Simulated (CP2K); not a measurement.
**revPBE-D3(BJ)/TZV2P-MOLOPT-PBE-GTH (core potential) run of SF4 (sulfur tetrafluoride)**

Aim: the energy change on altering one bond length of SF4 (sulfur tetrafluoride) at revPBE-D3(BJ)/TZV2P-MOLOPT-PBE-GTH (core potential), from 2 runs. 

The results are computed with CP2K 2026.2.

1 further run of the same task is left out (set aside as unsound or not needed).

**Experimental background.**

NIST CCCBDB quotes, for the gas: dipole moment 0.63 D.

The results are compared with them further down.

### Step 1. Starting point

SF4 has 5 atoms, charge 0, and is taken as a singlet. As SMILES, `FS(F)(F)F`. Geometry: relaxed at PBE0-D4/def2-TZVP.

Bond lengths: F1–S2 1.553 Å, S2–F3 1.649 Å, S2–F4 1.649 Å, S2–F5 1.553 Å. Angles: F1–S2–F3 87.6°, F1–S2–F4 87.6°, F1–S2–F5 101.3°, F3–S2–F4 172.5°, F3–S2–F5 87.6°, F4–S2–F5 87.6°.

### Step 2. The energy at revPBE-D3(BJ)/TZV2P-MOLOPT-PBE-GTH (core potential)

mol.inp reads:

```
&FORCE_EVAL
   METHOD QUICKSTEP
   &DFT
      BASIS_SET_FILE_NAME BASIS_MOLOPT_UZH
      POTENTIAL_FILE_NAME POTENTIAL_UZH
      CHARGE 0
      MULTIPLICITY 1
      &QS
         METHOD GPW
         EPS_DEFAULT 1.0E-10
      &END
      &MGRID
         CUTOFF 400
         REL_CUTOFF 50
         NGRIDS 4
      &END
      &POISSON
         PERIODIC NONE
         POISSON_SOLVER MULTIPOLE
      &END
      &SCF
         SCF_GUESS ATOMIC
         EPS_SCF 1.0E-06
         MAX_SCF 80
         ADDED_MOS 10
         &DIAGONALIZATION
            ALGORITHM STANDARD
         &END
         &MIXING
            METHOD BROYDEN_MIXING
            ALPHA 0.3
            NBUFFER 8
         &END
      &END
      &XC
         &XC_FUNCTIONAL
            &PBE
               PARAMETRIZATION REVPBE
            &END
         &END
         &VDW_POTENTIAL
            POTENTIAL_TYPE PAIR_POTENTIAL
            &PAIR_POTENTIAL
               TYPE DFTD3(BJ)
               PARAMETER_FILE_NAME dftd3.dat
               REFERENCE_FUNCTIONAL revPBE
               R_CUTOFF 15
            &END
         &END
      &END
      &PRINT
         &MOMENTS
            PERIODIC F
            REFERENCE COM
            MAX_MOMENT 1
         &END
         &MO ON
            ENERGIES T
            OCCUPATION_NUMBERS T
            NDIGITS 6
            &EACH
               QS_SCF 0
            &END
            ADD_LAST NUMERIC
         &END
         &HIRSHFELD OFF
         &END
      &END
   &END
   &SUBSYS
      &CELL
         ABC [angstrom] 10 8.6 9
         PERIODIC NONE
      &END
      &COORD
         F     -0.561200    -0.228000     1.172800
         S      0.064000    -0.357400    -0.243000
         F      1.536700    -0.462000     0.491400
         F     -1.440100    -0.077300    -0.858200
         F      0.400600     1.124600    -0.563100
      &END
      &TOPOLOGY
         &CENTER_COORDINATES
         &END
      &END
      &KIND F
         BASIS_SET TZV2P-MOLOPT-PBE-GTH-q7
         POTENTIAL GTH-PBE-q7
      &END
      &KIND S
         BASIS_SET TZV2P-MOLOPT-PBE-GTH-q6
         POTENTIAL GTH-PBE-q6
      &END
   &END
&END

&GLOBAL
   PROJECT_NAME mol
   RUN_TYPE ENERGY
   PRINT_LEVEL MEDIUM
&END
```

Run with:

```sh
OMP_NUM_THREADS=1 cp2k.psmp -i mol.inp -o mol.out
```

What it wrote (excerpt; [...] marks lines left out):

```text
CP2K| version string:                                       CP2K version 2026.2
[...]
 GLOBAL| Method name                                                        CP2K
[...]
 GLOBAL| Run type                                                         ENERGY
[...]
 DFT| Spin restricted Kohn-Sham (RKS) calculation                            RKS
 DFT| Multiplicity                                                             1
[...]
 DFT| Charge                                                                   0
[...]
 FUNCTIONAL| PBE:
[...]
 QS| Method:                                                                 GPW
[...]
 QS| Density cutoff [a.u.]:                                                200.0
[...]
 QS| Relative density cutoff [a.u.]:                                        25.0
[...]
                             - Atoms:                                          5
[...]
                             - Spherical basis functions:                    145
[...]
 Number of electrons:                                                         34
[...]
     1 NoMix/Diag. 0.30E+00    0.9     0.87646530      -107.6248615825 -1.08E+02
[...]
    19 Broy./Diag. 0.30E+00    1.1     0.00000034      -107.2586968286  8.14E-06
  *** SCF run converged in    19 steps ***
[...]
  Overlap energy of the core charge distribution:               0.00000001529104
  Self energy of the core charge distribution:               -281.58605196823453
  Core Hamiltonian energy:                                     78.24296668046092
  Hartree energy:                                             117.18828667748949
  Exchange-correlation energy:                                -21.09703634297630
  Dispersion energy:                                           -0.00686189058595
  Total energy:                                              -107.25869682855530
[...]
                     Mulliken Population Analysis
 #  Atom  Element  Kind  Atomic population                           Net charge
       1     F        1          7.142479                             -0.142479
       2     S        2          5.113047                              0.886953
       3     F        1          7.300963                             -0.300963
       4     F        1          7.301293                             -0.301293
       5     F        1          7.142218                             -0.142218
 # Total charge                             34.000000                 -0.000000
[...]
  Dipole moment [Debye]
    X=  0.8028543E-01 Y= -0.4316442E+00 Z= -0.2985573E+00  Total=      0.5309415
 ENERGY| Total FORCE_EVAL ( QS ) energy [hartree]           -107.258696828555301
[...]
```

It took 22 s on 1 thread of Arm Neoverse V1, shared host; peak memory 1.2 GiB.

### Step 3. The distorted shape, same level

run.inp reads:

```
&GLOBAL
    PROJECT_NAME run
    RUN_TYPE ENERGY
    PRINT_LEVEL MEDIUM
&END GLOBAL

&FORCE_EVAL
    METHOD QS
    &DFT
        BASIS_SET_FILE_NAME BASIS_MOLOPT_UZH
        POTENTIAL_FILE_NAME POTENTIAL_UZH
        CHARGE 0
        MULTIPLICITY 1
        &QS
            METHOD GPW
            EPS_DEFAULT 1.0E-10
        &END QS
        &MGRID
            CUTOFF 400
            REL_CUTOFF 50
            NGRIDS 4
        &END MGRID
        &POISSON
            PERIODIC NONE
            POISSON_SOLVER MULTIPOLE
        &END POISSON
        &SCF
            SCF_GUESS ATOMIC
            EPS_SCF 1.0E-06
            MAX_SCF 80
            ADDED_MOS 5
            &DIAGONALIZATION
                ALGORITHM STANDARD
            &END DIAGONALIZATION
            &MIXING
                METHOD DIRECT_P_MIXING
                ALPHA 0.4
            &END MIXING
        &END SCF
        &XC
            &XC_FUNCTIONAL
                &PBE
                    PARAMETRIZATION REVPBE
                &END PBE
            &END XC_FUNCTIONAL
            &VDW_POTENTIAL
                POTENTIAL_TYPE PAIR_POTENTIAL
                &PAIR_POTENTIAL
                    TYPE DFTD3(BJ)
                    PARAMETER_FILE_NAME dftd3.dat
                    REFERENCE_FUNCTIONAL revPBE
                    R_CUTOFF 15
                &END PAIR_POTENTIAL
            &END VDW_POTENTIAL
        &END XC
        &PRINT
            &MOMENTS
                PERIODIC F
                REFERENCE COM
                MAX_MOMENT 1
            &END MOMENTS
            &MO ON
                ENERGIES T
                OCCUPATION_NUMBERS T
                NDIGITS 6
                &EACH
                    QS_SCF 0
                &END EACH
                ADD_LAST NUMERIC
            &END MO
            &HIRSHFELD OFF
            &END HIRSHFELD
        &END PRINT
    &END DFT
    &SUBSYS
        &CELL
            ABC [angstrom] 10 8.8 9
            PERIODIC NONE
        &END CELL
        &COORD
            F     -0.611700    -0.450345     1.220825
            S      0.013500    -0.579745    -0.194975
            F      1.486200    -0.684345     0.539425
            F     -1.490600    -0.299645    -0.810175
            F      0.400600     1.124600    -0.563100
        &END COORD
        &TOPOLOGY
            &CENTER_COORDINATES
            &END CENTER_COORDINATES
        &END TOPOLOGY
        &KIND F
            BASIS_SET TZV2P-MOLOPT-PBE-GTH-q7
            POTENTIAL GTH-PBE-q7
        &END KIND
        &KIND S
            BASIS_SET TZV2P-MOLOPT-PBE-GTH-q6
            POTENTIAL GTH-PBE-q6
        &END KIND
    &END SUBSYS
&END FORCE_EVAL
```

Run with:

```sh
OMP_NUM_THREADS=1 cp2k.psmp -i run.inp > run.out 2>&1
```

What it wrote (excerpt; [...] marks lines left out):

```text
CP2K| version string:                                       CP2K version 2026.2
[...]
 GLOBAL| Method name                                                        CP2K
[...]
 GLOBAL| Run type                                                         ENERGY
[...]
 DFT| Spin restricted Kohn-Sham (RKS) calculation                            RKS
 DFT| Multiplicity                                                             1
[...]
 DFT| Charge                                                                   0
[...]
 FUNCTIONAL| PBE:
[...]
 QS| Method:                                                                 GPW
[...]
 QS| Density cutoff [a.u.]:                                                200.0
[...]
 QS| Relative density cutoff [a.u.]:                                        25.0
[...]
                             - Atoms:                                          5
[...]
                             - Spherical basis functions:                    145
[...]
 Number of electrons:                                                         34
[...]
     1 P_Mix/Diag. 0.40E+00    0.9     0.87378118      -107.4969463910 -1.07E+02
[...]
    16 DIIS/Diag.  0.77E-06    1.0     0.00000055      -107.2487558025 -2.50E-11
  *** SCF run converged in    16 steps ***
[...]
  Overlap energy of the core charge distribution:               0.00000000819389
  Self energy of the core charge distribution:               -281.58605196823453
  Core Hamiltonian energy:                                     77.89073052840199
  Hartree energy:                                             117.44868236040634
  Exchange-correlation energy:                                -20.99535627943211
  Dispersion energy:                                           -0.00676045188050
  Total energy:                                              -107.24875580254492
[...]
  Dipole moment [Debye]
    X= -0.1970377E+00 Y= -0.1432376E+01 Z=  0.2648344E-01  Total=      1.4461069
 ENERGY| Total FORCE_EVAL ( QS ) energy [hartree]           -107.248755802544920
[...]
```

It took 17 s on 1 thread of Arm Neoverse V1, shared host; peak memory 0.7 GiB.

### Step 4. Summary of results

Level: revPBE-D3(BJ)/TZV2P-MOLOPT-PBE-GTH (core potential).

| quantity | value |
| --- | --- |
| first shape: total energy | -107.25870 Eh |
| first shape: dipole moment | 0.53 D |
| first shape: HOMO energy | -8.18 eV |
| first shape: LUMO energy | -2.90 eV |
| first shape: HOMO–LUMO gap | 5.28 eV |
| first shape: dispersion energy | -18.02 kJ/mol |
| distorted shape: total energy | -107.24876 Eh |
| distorted shape: dipole moment | 1.45 D |
| distorted shape: HOMO energy | -8.58 eV |
| distorted shape: LUMO energy | -4.15 eV |
| distorted shape: HOMO–LUMO gap | 4.42 eV |
| distorted shape: dispersion energy | -17.75 kJ/mol |
| energy change with the S2–F5 bond stretched from 1.553 to 1.786 Å | 0.271 eV |

What this shows: With the S2–F5 bond stretched from 1.553 to 1.786 Å the energy rises by 0.27 eV (6.2 kcal/mol). The first shape isn't relaxed at this level, so the change isn't measured from a minimum. Experiment gives 0.63 D for the dipole moment (NIST CCCBDB), so the computed value is 0.10 D (16 %) too low.
